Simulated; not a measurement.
# C₃H₇NO: one molecule under many settings

How do the results and run time of C₃H₇NO respond when the settings are drawn wide?

The runs use an electronic-structure code, Gaussian basis; the settings change from run to run.

## 1. The relaxed structure

The structure was relaxed beforehand with PBE0-D4 in a triple-zeta def2 set.

12 atoms, charge 0, spin multiplicity 1.

Atoms are counted from 1 here; the program's logs count them from 0.

Bond lengths: C1–C2 1.499 Å, C1–H6 1.094 Å, C1–H7 1.091 Å, C1–H8 1.089 Å, C2–N3 1.413 Å, C2–C4 1.454 Å, C2–O5 1.440 Å, N3–H9 1.013 Å, N3–H10 1.011 Å, C4–O5 1.424 Å, C4–H11 1.088 Å, C4–H12 1.089 Å. Angles: C2–C1–H6 110.2°, C2–C1–H7 110.4°, C2–C1–H8 110.4°, H6–C1–H7 108.2°, H6–C1–H8 108.1°, H7–C1–H8 109.5°, C1–C2–N3 113.6°, C1–C2–C4 121.0°, C1–C2–O5 114.5°, N3–C2–C4 119.6°, N3–C2–O5 118.1°, C4–C2–O5 59.0°, C2–N3–H9 111.0°, C2–N3–H10 111.5°, H9–N3–H10 108.4°, C2–C4–O5 60.0°, C2–C4–H11 120.2°, C2–C4–H12 119.3° and more.

## 2. PBE0-DH/cc-pVTZ-DK

This run has the search for lower states set to off.

The input, in.yaml:

```yaml
crystal:
  periodic: [false, false, false]
  atoms:
    - {symbol: C, position_ang: [-0.943810, 0.954178, -0.288557]}
    - {symbol: C, position_ang: [0.118303, -0.078179, -0.059422]}
    - {symbol: N, position_ang: [0.068178, -1.152992, -0.975587]}
    - {symbol: C, position_ang: [0.686774, -0.288259, 1.262794]}
    - {symbol: O, position_ang: [1.408375, 0.458637, 0.287850]}
    - {symbol: H, position_ang: [-0.848393, 1.378127, -1.292586]}
    - {symbol: H, position_ang: [-1.935234, 0.507118, -0.199759]}
    - {symbol: H, position_ang: [-0.845735, 1.765342, 0.431957]}
    - {symbol: H, position_ang: [0.111464, -0.818658, -1.930515]}
    - {symbol: H, position_ang: [0.830696, -1.800907, -0.829073]}
    - {symbol: H, position_ang: [0.316913, 0.280495, 2.113833]}
    - {symbol: H, position_ang: [1.109568, -1.260201, 1.513067]}
basis:
  gaussian: {orbitals: cc-pVTZ-DK}
hamiltonian: {xc: {name: PBE0-DH}}
scf: {lower_state_search: off}
```

Command:

```console
$ dft run in.yaml --threads 4 --pin off --events-out ev --progress --plain --max-ram 10444MiB
```

The log of the run:

```text
Functional definition: PBE0-DH
  name "PBE0-DH"
  cite "Brémond & Adamo, J. Chem. Phys. 135, 024106 (2011) doi:10.1063/1.3604569"
  cite "Perdew, Burke & Ernzerhof, Phys. Rev. Lett. 77, 3865 (1996) doi:10.1103/PhysRevLett.77.3865"
  parameter a = 1/2
  parameter c = 1/8
  exchange = (1 - a)*pbe_x + a*exact_x
  correlation = (1 - c)*pbe_c + c*(mp2_os + mp2_ss)
these checks for a lower state are left out or cut short: stability, starts, cluster_reference, orbital_swaps, neighbouring_geometries, increment
1423 factors; integrals over basis functions are off by at most 1.0e-3 eV
mean field evaluation 1: about -6750.0494 eV, gradient 5.2e1 eV
mean field evaluation 2: about -6750.2085 eV, gradient 5.2e1 eV
mean field evaluation 4: about -6755.5210 eV, gradient 5.0e0 eV
mean field evaluation 8: about -6755.5680 eV, gradient 6.1e-1 eV
mean field evaluation 16: about -6755.5687 eV, gradient 9.2e-5 eV
mean field -6755.56868410 eV, -248.2625700518 hartree, gradient 1.9e-6 eV, S^2 0.000000; 0 other end points of the search recorded, 0 dependent functions left out
5 core orbitals not correlated: weight in the atoms' cores, before any rotation towards them, 1.000 or more for the frozen orbitals, at most 0.000 for the correlated occupied ones
reference -6755.56870170 eV, -248.2625706986 hartree; 15, 15 occupied and 228, 228 virtual orbitals, 1423 factors
second order -31.81778536 eV of doubles, -0.00000000 eV of singles
Total energy: -6759.54592487 eV, -248.4087309542 hartree
Relativity: scalar
Checks for a lower state left out: stability, starts, cluster_reference, orbital_swaps, neighbouring_geometries, increment
```

Run time: 3.4 s. Hardware: 4 threads of Arm Neoverse V1, shared host; peak memory 0.63 GiB.

## 3. r2SCAN/aug-pcseg-2

Options: rVV10 dispersion, relativity set to scalar, high accuracy.

in.yaml: that of step 2 with these lines changed.

```diff
@@ -16,4 +16,5 @@
 basis:
-  gaussian: {orbitals: cc-pVTZ-DK}
-hamiltonian: {xc: {name: PBE0-DH}}
-scf: {lower_state_search: off}
+  gaussian: {orbitals: aug-pcseg-2}
+hamiltonian: {xc: {name: r2SCAN}, dispersion: rvv10, pseudopotentials: {relativity: scalar}}
+accuracy: high
+output: {forces: true}
```

Same command.

The log of the run:

```text
Functional definition: r2SCAN+rVV10
  name "r2SCAN+rVV10"
  cite "Furness, Kaplan, Ning, Perdew & Sun, J. Phys. Chem. Lett. 11, 8208 (2020) doi:10.1021/acs.jpclett.0c02405"
  cite "Furness, Kaplan, Ning, Perdew & Sun, J. Phys. Chem. Lett. 11, 9248 (2020) doi:10.1021/acs.jpclett.0c03077"
  cite "Vydrov & Van Voorhis, J. Chem. Phys. 133, 244103 (2010) doi:10.1063/1.3521275"
  cite "Sabatini, Gorni & de Gironcoli, Phys. Rev. B 87, 041108(R) (2013) doi:10.1103/PhysRevB.87.041108"
  cite "Ning et al., Phys. Rev. B 106, 075422 (2022) doi:10.1103/PhysRevB.106.075422"
  parent "r2scan"
  parameter k0 = 0.174
  parameter k1 = 0.065
  parameter a1 = 4.9479
  exchange = r2scan_x(k0 = k0, k1 = k1, a1 = a1)
  correlation = r2scan_c + rvv10(11.95, 0.0093)
5822 factors; integrals over basis functions are off by at most 3.6e-9 eV
mean field evaluation 1: about -6748.0296 eV, gradient 8.1e1 eV
mean field evaluation 2: about -6730.7263 eV, gradient 1.1e2 eV
mean field evaluation 4: about -6761.7173 eV, gradient 8.2e0 eV
mean field evaluation 8: about -6761.8666 eV, gradient 3.6e-1 eV
mean field evaluation 16: about -6761.8668 eV, gradient 1.6e-5 eV
mean field -6761.86679631 eV, -248.4940214066 hartree, gradient 3.6e-8 eV, S^2 0.000000; 0 other end points of the search recorded, 0 dependent functions left out
the calculation of the forces begins
reference -6761.86679843 eV, -248.4940214843 hartree; 20, 20 occupied and 371, 371 virtual orbitals, 5822 factors
Total energy: -6761.86679843 eV, -248.4940214843 hartree
Relativity: scalar
Atom 0 at    -0.943810     0.954178    -0.288557 Å, force    -0.068619     0.079899    -0.010068 eV/Å
Atom 1 at     0.118303    -0.078179    -0.059422 Å, force    -0.332132    -0.049611    -0.013728 eV/Å
Atom 2 at     0.068178    -1.152992    -0.975587 Å, force    -0.030473    -0.128622    -0.086641 eV/Å
Atom 3 at     0.686774    -0.288259     1.262794 Å, force    -0.160616    -0.214541     0.315107 eV/Å
Atom 4 at     1.408375     0.458637     0.287850 Å, force     0.522448     0.332017    -0.134152 eV/Å
Atom 5 at    -0.848393     1.378127    -1.292586 Å, force    -0.002317    -0.014957     0.017707 eV/Å
Atom 6 at    -1.935234     0.507118    -0.199759 Å, force     0.026206     0.015373    -0.007900 eV/Å
Atom 7 at    -0.845735     1.765342     0.431957 Å, force     0.001975    -0.030950    -0.023807 eV/Å
Atom 8 at     0.111464    -0.818658    -1.930515 Å, force     0.006073     0.001670    -0.023722 eV/Å
Atom 9 at     0.830696    -1.800907    -0.829073 Å, force     0.018836    -0.005972    -0.005029 eV/Å
Atom 10 at     0.316913     0.280495     2.113833 Å, force     0.010429     0.003956    -0.013030 eV/Å
Atom 11 at     1.109568    -1.260201     1.513067 Å, force     0.008191     0.011738    -0.014738 eV/Å
Dipole moment:    -0.151988    -0.109904    -0.025660 e Å
```

It took 100 s on 4 threads of Arm Neoverse V1, shared host; peak memory 3.9 GiB.

Largest force 0.633 eV/Å, dipole 0.91 D.

## 4. RPBE/def2-TZVPP

Set apart from the defaults: multiplicity 3, finite nuclei, D3(BJ) dispersion.

in.yaml: that of step 3 with these lines changed.

```diff
@@ -16,5 +16,4 @@
 basis:
-  gaussian: {orbitals: aug-pcseg-2}
-hamiltonian: {xc: {name: r2SCAN}, dispersion: rvv10, pseudopotentials: {relativity: scalar}}
-accuracy: high
-output: {forces: true}
+  gaussian: {orbitals: def2-TZVPP, nuclear_model: gaussian}
+magnetization: {spin_polarized: true, initial_magnetization: 2}
+hamiltonian: {xc: {name: RPBE}, dispersion: d3bj}
```

The command is unchanged.

The log of the run:

```text
Functional definition: RPBE
  name "RPBE"
  cite "Hammer, Hansen & Nørskov, Phys. Rev. B 59, 7413 (1999) doi:10.1103/PhysRevB.59.7413"
  cite "Perdew, Burke & Ernzerhof, Phys. Rev. Lett. 77, 3865 (1996) doi:10.1103/PhysRevLett.77.3865"
  parameter kappa = 0.804
  parameter beta = 0.06672455060314922
  exchange = rpbe_x(kappa = kappa, mu = beta*pi^2/3)
  correlation = pbe_c(beta = beta)
1259 factors; their error is unknown
mean field evaluation 1: about -6741.7008 eV, gradient 5.8e1 eV
mean field evaluation 2: about -6707.0500 eV, gradient 1.0e2 eV
mean field evaluation 4: about -6747.1827 eV, gradient 4.5e1 eV
mean field evaluation 8: about -6757.9744 eV, gradient 2.9e0 eV
mean field evaluation 16: about -6757.9876 eV, gradient 4.9e-2 eV
mean field evaluation 32: about -6757.9876 eV, gradient 2.9e-5 eV
mean field evaluation 64: about -6757.4356 eV, gradient 2.2e0 eV
mean field -6757.98756845 eV, -248.3514624119 hartree, gradient 2.9e-5 eV, S^2 2.004713; 6 other end points of the search recorded, 0 dependent functions left out
reference -6757.98760995 eV, -248.3514639373 hartree; 21, 19 occupied and 232, 234 virtual orbitals, 1259 factors
Total energy: -6759.02167145 eV, -248.3894649964 hartree
```

Run time: 11 s. Hardware: 4 threads of Arm Neoverse V1, shared host; peak memory 0.53 GiB.

⟨S²⟩ 2.005.

## 5. BLYP/def2-TZVPP

Set apart from the defaults: charge +1, multiplicity 2.

in.yaml: that of step 4 with these lines changed.

```diff
@@ -16,4 +16,5 @@
 basis:
-  gaussian: {orbitals: def2-TZVPP, nuclear_model: gaussian}
-magnetization: {spin_polarized: true, initial_magnetization: 2}
-hamiltonian: {xc: {name: RPBE}, dispersion: d3bj}
+  gaussian: {orbitals: def2-TZVPP}
+total_charge: 1
+magnetization: {spin_polarized: true, initial_magnetization: 1}
+hamiltonian: {xc: {name: BLYP}}
```

Same command.

The log of the run:

```text
Functional definition: BLYP
  name "BLYP"
  cite "Becke, Phys. Rev. A 38, 3098 (1988) doi:10.1103/PhysRevA.38.3098"
  cite "Lee, Yang & Parr, Phys. Rev. B 37, 785 (1988) doi:10.1103/PhysRevB.37.785"
  parameter beta = 0.0042
  parameter a = 0.04918
  parameter b = 0.132
  parameter c = 0.2533
  parameter d = 0.349
  exchange = b88_x(beta = beta)
  correlation = lyp_c(a = a, b = b, c = c, d = d)
1259 factors; their error is unknown
mean field evaluation 1: about -6732.5521 eV, gradient 6.8e1 eV
mean field evaluation 2: about -6707.0391 eV, gradient 9.7e1 eV
mean field evaluation 4: about -6748.5573 eV, gradient 3.0e1 eV
mean field evaluation 8: about -6752.5071 eV, gradient 4.5e-1 eV
mean field evaluation 16: about -6752.4721 eV, gradient 3.9e-3 eV
mean field evaluation 32: about -6752.3144 eV, gradient 4.1e0 eV
mean field -6752.47205726 eV, -248.1487711142 hartree, gradient 5.8e-5 eV, S^2 0.753651; 2 other end points of the search recorded, 0 dependent functions left out
reference -6752.47238075 eV, -248.1487830024 hartree; 20, 19 occupied and 233, 234 virtual orbitals, 1259 factors
Total energy: -6752.47238075 eV, -248.1487830024 hartree
```

Wall time 6 s (4 threads of Arm Neoverse V1, shared host).

⟨S²⟩ 0.754.

## 6. RPBE/def2-mTZVPP

This run has high accuracy, the search for lower states set to full.

in.yaml: that of step 5 with these lines changed.

```diff
@@ -16,5 +16,5 @@
 basis:
-  gaussian: {orbitals: def2-TZVPP}
-total_charge: 1
-magnetization: {spin_polarized: true, initial_magnetization: 1}
-hamiltonian: {xc: {name: BLYP}}
+  gaussian: {orbitals: def2-mTZVPP}
+hamiltonian: {xc: {name: RPBE}}
+accuracy: high
+scf: {lower_state_search: full}
```

Same command.

The log of the run:

```text
Functional definition: RPBE
  name "RPBE"
  cite "Hammer, Hansen & Nørskov, Phys. Rev. B 59, 7413 (1999) doi:10.1103/PhysRevB.59.7413"
  cite "Perdew, Burke & Ernzerhof, Phys. Rev. Lett. 77, 3865 (1996) doi:10.1103/PhysRevLett.77.3865"
  parameter kappa = 0.804
  parameter beta = 0.06672455060314922
  exchange = rpbe_x(kappa = kappa, mu = beta*pi^2/3)
  correlation = pbe_c(beta = beta)
3107 factors; integrals over basis functions are off by at most 5.2e-9 eV
mean field evaluation 1: about -6750.8716 eV, gradient 7.8e1 eV
mean field evaluation 2: about -6750.8697 eV, gradient 7.8e1 eV
mean field evaluation 4: about -6763.1789 eV, gradient 1.6e1 eV
mean field evaluation 8: about -6763.7070 eV, gradient 7.3e-1 eV
mean field evaluation 16: about -6763.7077 eV, gradient 9.5e-5 eV
mean field -6763.70770535 eV, -248.5616735659 hartree, gradient 6.9e-8 eV, S^2 0.000000; 0 other end points of the search recorded, 0 dependent functions left out
reference -6763.70770858 eV, -248.5616736845 hartree; 20, 20 occupied and 120, 120 virtual orbitals, 3107 factors
Total energy: -6763.70770858 eV, -248.5616736845 hartree
```

Run time: 4.9 s. Hardware: 4 threads of Arm Neoverse V1, shared host; peak memory 0.53 GiB.

## 7. PBE0-DH/def2-TZVPP

Options: a point charge of 1.00 e beside it, high accuracy.

in.yaml: that of step 6 with these lines changed.

```diff
@@ -16,5 +16,4 @@
 basis:
-  gaussian: {orbitals: def2-mTZVPP}
-hamiltonian: {xc: {name: RPBE}}
+  gaussian: {orbitals: def2-TZVPP, point_charges: [{charge: 1.00, position_ang: [5.975, 0.008, 0.321]}]}
+hamiltonian: {xc: {name: PBE0-DH}}
 accuracy: high
-scf: {lower_state_search: full}
```

Same command.

The log of the run:

```text
Functional definition: PBE0-DH
  name "PBE0-DH"
  cite "Brémond & Adamo, J. Chem. Phys. 135, 024106 (2011) doi:10.1063/1.3604569"
  cite "Perdew, Burke & Ernzerhof, Phys. Rev. Lett. 77, 3865 (1996) doi:10.1103/PhysRevLett.77.3865"
  parameter a = 1/2
  parameter c = 1/8
  exchange = (1 - a)*pbe_x + a*exact_x
  correlation = (1 - c)*pbe_c + c*(mp2_os + mp2_ss)
4599 factors; integrals over basis functions are off by at most 4.4e-9 eV
mean field evaluation 1: about -6746.5869 eV, gradient 5.4e1 eV
mean field evaluation 2: about -6746.7028 eV, gradient 5.4e1 eV
mean field evaluation 4: about -6752.5717 eV, gradient 6.2e0 eV
mean field evaluation 8: about -6752.6428 eV, gradient 7.1e-1 eV
mean field evaluation 16: about -6752.6437 eV, gradient 1.1e-4 eV
mean field -6752.64367864 eV, -248.1550780838 hartree, gradient 4.1e-8 eV, S^2 0.000000; 0 other end points of the search recorded, 0 dependent functions left out
5 core orbitals not correlated: weight in the atoms' cores, before any rotation towards them, 1.000 or more for the frozen orbitals, at most 0.000 for the correlated occupied ones
reference -6752.64368056 eV, -248.1550781542 hartree; 15, 15 occupied and 233, 233 virtual orbitals, 4599 factors
second order -31.70817673 eV of doubles, -0.00000000 eV of singles
Total energy: -6756.60720265 eV, -248.3007349045 hartree
```

Wall time 24 s (4 threads of Arm Neoverse V1, shared host); peak memory 2 GiB.

[end of part 1 of 2]
